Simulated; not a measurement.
With r²SCAN (plane waves, PAW), CuI in the zinc blende structure (F-43m) relaxes to a = 6.023 Å. I has 4 nearest neighbours from 2.61 Å (tetrahedral); Cu has 4 nearest neighbours from 2.61 Å (tetrahedral). Against the elements it lies at -0.19 eV/atom, with no fitted shifts.

The Kohn–Sham gap is 1.67 eV (direct). The valence maximum lies at Γ and the conduction minimum at Γ. HSE06 on the same cell gives 2.67 eV. Gap from r²SCAN with spin–orbit coupling: 1.52 eV. Electrons at the band edge weigh 0.18 mₑ (isotropic).

The bulk modulus is 43.8 GPa. Bader charges are I -0.38, Cu +0.38 e.

Measured, for comparison: gap (eV) 3.12 [temperature not stated; as given in arXiv:2211.14644] against 1.67 (1.52 with spin–orbit coupling); HSE06 2.67; a (Å) 6.053 [temperature not stated; as given in arXiv:2305.18931] against 6.023; B₀ (GPa) 36.6 [temperature not stated; as given in Abhijith M. Gopakumar, M. K. Gupta, R. Mittal et al., Physical Chemistry Chemical Physics (2017), arXiv:1612.07068] against 43.8. The calculation is for a static lattice.

The r²SCAN relaxation kept the symmetry of its start. The run is not spin-polarised. The references are the lowest solids computed at this level, not always the standard phases. Scalar-relativistic: spin–orbit coupling is off unless named, which matters more the heavier the elements.

Potentials: the later of the program's two PAW sets.
